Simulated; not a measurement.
**C₄H₆O: one molecule under many settings**

Aim: run C₄H₆O under a spread of inputs, and see what each costs and gives.

Computed with an electronic-structure code, Gaussian basis. Level: the settings change from run to run.

## (1) The geometry

An earlier PBE0-D4 in a triple-zeta def2 set relaxation fixed the geometry.

SMILES `CC1(O)C=C1`, 11 atoms, charge 0, spin multiplicity 1.

Atoms are counted from 1 here; the program's logs count them from 0.

Bond lengths: C1–C2 1.502 Å, C1–H6 1.090 Å, C1–H7 1.093 Å, C1–H8 1.093 Å, C2–O3 1.410 Å, C2–C4 1.479 Å, C2–C5 1.479 Å, O3–H9 0.961 Å, C4–C5 1.302 Å, C4–H10 1.080 Å, C5–H11 1.080 Å. Angles: C2–C1–H6 110.6°, C2–C1–H7 110.3°, C2–C1–H8 110.3°, H6–C1–H7 108.9°, H6–C1–H8 108.9°, H7–C1–H8 107.7°, C1–C2–O3 107.9°, C1–C2–C4 123.9°, C1–C2–C5 123.9°, O3–C2–C4 119.8°, O3–C2–C5 119.8°, C4–C2–C5 52.2°, C2–O3–H9 107.9°, C2–C4–C5 63.9°, C2–C4–H10 148.0°, C5–C4–H10 148.1°, C2–C5–C4 63.9°, C2–C5–H11 148.0° and more.

## (2) revPBE0/def2-SVP

Set apart from the defaults: atoms shaken by 0.03 Å, D3(BJ) with three-body dispersion, high accuracy.

in.yaml

```yaml
crystal:
  periodic: [false, false, false]
  atoms:
    - {symbol: C, position_ang: [-1.310156, -0.329991, -0.023169]}
    - {symbol: C, position_ang: [0.069695, -0.137666, 0.134782]}
    - {symbol: O, position_ang: [0.447111, -0.837240, 1.384156]}
    - {symbol: C, position_ang: [0.861420, 1.109574, -0.112122]}
    - {symbol: C, position_ang: [1.138941, 0.064887, -0.860903]}
    - {symbol: H, position_ang: [-1.672440, 0.285745, -0.972777]}
    - {symbol: H, position_ang: [-1.994658, 0.073976, 0.812954]}
    - {symbol: H, position_ang: [-1.615178, -1.349473, -0.129431]}
    - {symbol: H, position_ang: [1.380833, -0.723707, 1.490440]}
    - {symbol: H, position_ang: [1.094924, 2.164543, 0.044276]}
    - {symbol: H, position_ang: [1.672668, -0.406461, -1.706816]}
basis:
  gaussian: {orbitals: def2-SVP}
hamiltonian: {xc: {name: revPBE0}, dispersion: d3bjatm}
accuracy: high
output: {forces: true}
```

Launch:

```bash
dft run in.yaml --threads 4 --pin off --events-out ev --progress --plain --max-ram 10444MiB
```

The log of the run (excerpt; [...] marks lines left out):

```text
Functional definition: revPBE0
  name "revPBE0"
  cite "Zhang & Yang, Phys. Rev. Lett. 80, 890 (1998) doi:10.1103/PhysRevLett.80.890"
  cite "Adamo & Barone, J. Chem. Phys. 110, 6158 (1999) doi:10.1063/1.478522"
  cite "Perdew, Burke & Ernzerhof, Phys. Rev. Lett. 77, 3865 (1996) doi:10.1103/PhysRevLett.77.3865"
[...]
2420 factors; integrals over basis functions are off by at most 3.5e-9 eV
[...]
mean field -6282.36077518 eV, -230.8725001508 hartree, gradient 2.9e-8 eV, S^2 0.000000; 0 other end points of the search recorded, 0 dependent functions left out
[...]
reference -6282.36077836 eV, -230.8725002675 hartree; 19, 19 occupied and 81, 81 virtual orbitals, 2420 factors
Total energy: -6282.81153861 eV, -230.8890654014 hartree
Atom 0 at    -1.310156    -0.329991    -0.023169 Å, force    -5.500857     2.629918    -1.917252 eV/Å
Atom 1 at     0.069695    -0.137666     0.134782 Å, force     4.465014     0.256252     3.335943 eV/Å
Atom 2 at     0.447111    -0.837240     1.384156 Å, force    -1.302339     0.172367    -1.250078 eV/Å
Atom 3 at     0.861420     1.109574    -0.112122 Å, force    -0.006235    -0.147502    -0.859041 eV/Å
Atom 4 at     1.138941     0.064887    -0.860903 Å, force    -0.147756    -0.326651    -0.694877 eV/Å
Atom 5 at    -1.672440     0.285745    -0.972777 Å, force     0.588830    -1.402732     1.639164 eV/Å
Atom 6 at    -1.994658     0.073976     0.812954 Å, force     1.348932    -0.379105    -0.747508 eV/Å
Atom 7 at    -1.615178    -1.349473    -0.129431 Å, force    -0.061675    -1.153811    -0.301652 eV/Å
Atom 8 at     1.380833    -0.723707     1.490440 Å, force     0.871469     0.129761     0.034575 eV/Å
Atom 9 at     1.094924     2.164543     0.044276 Å, force    -0.147101    -0.095067     0.255457 eV/Å
Atom 10 at     1.672668    -0.406461    -1.706816 Å, force    -0.108281     0.316569     0.505269 eV/Å
Dipole moment:     0.206889     0.220302    -0.291900 e Å
```

It took 3.3 s on 4 threads of Arm Neoverse V2, shared host; peak memory 0.39 GiB.

Largest force 6.392 eV/Å, dipole 2.02 D.

## (3) revPBE0/cc-pVDZ

Set apart from the defaults: D4 dispersion, the search for lower states set to off.

in.yaml

```yaml
crystal:
  periodic: [false, false, false]
  atoms:
    - {symbol: C, position_ang: [-1.365588, -0.297422, -0.044543]}
    - {symbol: C, position_ang: [0.106298, -0.113551, 0.190659]}
    - {symbol: O, position_ang: [0.455481, -0.840133, 1.347331]}
    - {symbol: C, position_ang: [0.850851, 1.116258, -0.158410]}
    - {symbol: C, position_ang: [1.098796, 0.068962, -0.891145]}
    - {symbol: H, position_ang: [-1.683192, 0.247728, -0.933021]}
    - {symbol: H, position_ang: [-1.934830, 0.063734, 0.815484]}
    - {symbol: H, position_ang: [-1.598892, -1.356830, -0.176199]}
    - {symbol: H, position_ang: [1.397460, -0.721504, 1.497016]}
    - {symbol: H, position_ang: [1.070928, 2.148609, 0.068764]}
    - {symbol: H, position_ang: [1.667888, -0.372850, -1.695337]}
basis:
  gaussian: {orbitals: cc-pVDZ}
hamiltonian: {xc: {name: revPBE0}, dispersion: d4}
scf: {lower_state_search: off}
```

The command is unchanged.

The log of the run (excerpt; [...] marks lines left out):

```text
Functional definition: revPBE0
  name "revPBE0"
  cite "Zhang & Yang, Phys. Rev. Lett. 80, 890 (1998) doi:10.1103/PhysRevLett.80.890"
  cite "Adamo & Barone, J. Chem. Phys. 110, 6158 (1999) doi:10.1063/1.478522"
  cite "Perdew, Burke & Ernzerhof, Phys. Rev. Lett. 77, 3865 (1996) doi:10.1103/PhysRevLett.77.3865"
[...]
1239 factors; their error is unknown
[...]
mean field -6287.87493362 eV, -231.0751417357 hartree, gradient 1.0e-6 eV, S^2 0.000000; 0 other end points of the search recorded, 0 dependent functions left out
reference -6287.87496381 eV, -231.0751428451 hartree; 19, 19 occupied and 81, 81 virtual orbitals, 1239 factors
Total energy: -6288.34311635 eV, -231.0923471339 hartree
Checks for a lower state left out: stability, starts, cluster_reference, orbital_swaps, neighbouring_geometries, increment
```

It took 0.55 s on 4 threads of Arm Neoverse V2, shared host.

## (4) BLYP/STO-3G

Options: multiplicity 3, atoms shaken by 0.03 Å, D3(BJ) with three-body dispersion.

in.yaml

```yaml
crystal:
  periodic: [false, false, false]
  atoms:
    - {symbol: C, position_ang: [-1.402122, -0.268935, -0.017556]}
    - {symbol: C, position_ang: [0.086231, -0.170884, 0.201353]}
    - {symbol: O, position_ang: [0.479256, -0.867350, 1.342427]}
    - {symbol: C, position_ang: [0.864683, 1.113116, -0.202775]}
    - {symbol: C, position_ang: [1.129876, 0.093326, -0.883289]}
    - {symbol: H, position_ang: [-1.649435, 0.197263, -0.945756]}
    - {symbol: H, position_ang: [-1.938721, 0.083526, 0.872123]}
    - {symbol: H, position_ang: [-1.580017, -1.401037, -0.169616]}
    - {symbol: H, position_ang: [1.368783, -0.717733, 1.462566]}
    - {symbol: H, position_ang: [1.130483, 2.130120, 0.092670]}
    - {symbol: H, position_ang: [1.700299, -0.368137, -1.680492]}
basis:
  gaussian: {orbitals: STO-3G}
magnetization: {spin_polarized: true, initial_magnetization: 2}
hamiltonian: {xc: {name: BLYP}, dispersion: d3bjatm}
```

The command is unchanged.

The log of the run:

```text
Functional definition: BLYP
  name "BLYP"
  cite "Becke, Phys. Rev. A 38, 3098 (1988) doi:10.1103/PhysRevA.38.3098"
  cite "Lee, Yang & Parr, Phys. Rev. B 37, 785 (1988) doi:10.1103/PhysRevB.37.785"
  parameter beta = 0.0042
  parameter a = 0.04918
  parameter b = 0.132
  parameter c = 0.2533
  parameter d = 0.349
  exchange = b88_x(beta = beta)
  correlation = lyp_c(a = a, b = b, c = c, d = d)
433 factors; integrals over basis functions are off by at most 4.1e-5 eV
mean field evaluation 1: about -6197.2148 eV, gradient 1.8e1 eV
mean field evaluation 2: about -6165.8646 eV, gradient 5.7e1 eV
mean field evaluation 4: about -6198.8791 eV, gradient 9.7e0 eV
mean field evaluation 8: about -6199.6478 eV, gradient 3.1e-1 eV
mean field evaluation 16: about -6199.5123 eV, gradient 4.9e-4 eV
mean field evaluation 32: about -6199.4421 eV, gradient 1.2e-4 eV
mean field -6199.51232296 eV, -227.8278756885 hartree, gradient 2.8e-5 eV, S^2 2.003920; 3 other end points of the search recorded, 0 dependent functions left out
reference -6199.51258918 eV, -227.8278854719 hartree; 20, 18 occupied and 11, 13 virtual orbitals, 433 factors
Total energy: -6199.93747748 eV, -227.8434998288 hartree
```

It took 1.1 s on 4 threads of Arm Neoverse V2, shared host.

⟨S²⟩ 2.004.

## (5) PBE0-DH/def2-TZVP

in.yaml

```yaml
crystal:
  periodic: [false, false, false]
  atoms:
    - {symbol: C, position_ang: [-1.365588, -0.297422, -0.044543]}
    - {symbol: C, position_ang: [0.106298, -0.113551, 0.190659]}
    - {symbol: O, position_ang: [0.455481, -0.840133, 1.347331]}
    - {symbol: C, position_ang: [0.850851, 1.116258, -0.158410]}
    - {symbol: C, position_ang: [1.098796, 0.068962, -0.891145]}
    - {symbol: H, position_ang: [-1.683192, 0.247728, -0.933021]}
    - {symbol: H, position_ang: [-1.934830, 0.063734, 0.815484]}
    - {symbol: H, position_ang: [-1.598892, -1.356830, -0.176199]}
    - {symbol: H, position_ang: [1.397460, -0.721504, 1.497016]}
    - {symbol: H, position_ang: [1.070928, 2.148609, 0.068764]}
    - {symbol: H, position_ang: [1.667888, -0.372850, -1.695337]}
basis:
  gaussian: {orbitals: def2-TZVP}
hamiltonian: {xc: {name: PBE0-DH}}
```

Same command.

The log of the run (excerpt; [...] marks lines left out):

```text
Functional definition: PBE0-DH
  name "PBE0-DH"
  cite "Brémond & Adamo, J. Chem. Phys. 135, 024106 (2011) doi:10.1063/1.3604569"
  cite "Perdew, Burke & Ernzerhof, Phys. Rev. Lett. 77, 3865 (1996) doi:10.1103/PhysRevLett.77.3865"
[...]
1300 factors; integrals over basis functions are off by at most 1.4e-3 eV
[...]
mean field -6281.76047148 eV, -230.8504393966 hartree, gradient 7.6e-6 eV, S^2 0.000000; 0 other end points of the search recorded, 0 dependent functions left out
5 core orbitals not correlated: weight in the atoms' cores, before any rotation towards them, 1.000 or more for the frozen orbitals, at most 0.000 for the correlated occupied ones
reference -6281.76049059 eV, -230.8504400990 hartree; 14, 14 occupied and 172, 172 virtual orbitals, 1300 factors
second order -29.21146268 eV of doubles, -0.00000000 eV of singles
Total energy: -6285.41192343 eV, -230.9846277807 hartree
```

Run time: 2.8 s. Hardware: 4 threads of Arm Neoverse V2, shared host; peak memory 0.45 GiB.

## (6) BHLYP/def2-mTZVPP

Edit in.yaml of step 5 so:

```diff
@@ -15,3 +15,3 @@
 basis:
-  gaussian: {orbitals: def2-TZVP}
-hamiltonian: {xc: {name: PBE0-DH}}
+  gaussian: {orbitals: def2-mTZVPP}
+hamiltonian: {xc: {name: BHLYP}}
```

Launched as before.

The log of the run:

```text
Functional definition: BHLYP
  name "BHLYP"
  cite "Becke, J. Chem. Phys. 98, 1372 (1993) doi:10.1063/1.464304"
  cite "Becke, Phys. Rev. A 38, 3098 (1988) doi:10.1103/PhysRevA.38.3098"
  cite "Lee, Yang & Parr, Phys. Rev. B 37, 785 (1988) doi:10.1103/PhysRevB.37.785"
  parameter a = 0.5
  exchange = (1 - a)*b88_x + a*exact_x
  correlation = lyp_c
1435 factors; their error is unknown
mean field evaluation 1: about -6282.3055 eV, gradient 5.4e1 eV
mean field evaluation 2: about -6283.6762 eV, gradient 5.0e1 eV
mean field evaluation 4: about -6288.5492 eV, gradient 2.3e0 eV
mean field evaluation 8: about -6288.5577 eV, gradient 1.7e-2 eV
mean field evaluation 16: about -6288.5840 eV, gradient 1.1e-4 eV
mean field -6288.58395155 eV, -231.1011976643 hartree, gradient 2.6e-5 eV, S^2 0.000000; 0 other end points of the search recorded, 0 dependent functions left out
reference -6288.58411608 eV, -231.1012037107 hartree; 19, 19 occupied and 111, 111 virtual orbitals, 1435 factors
Total energy: -6288.58411608 eV, -231.1012037107 hartree
```

Run time: 0.95 s. Hardware: 4 threads of Arm Neoverse V2, shared host.

(Continued in part 2 of 2.)
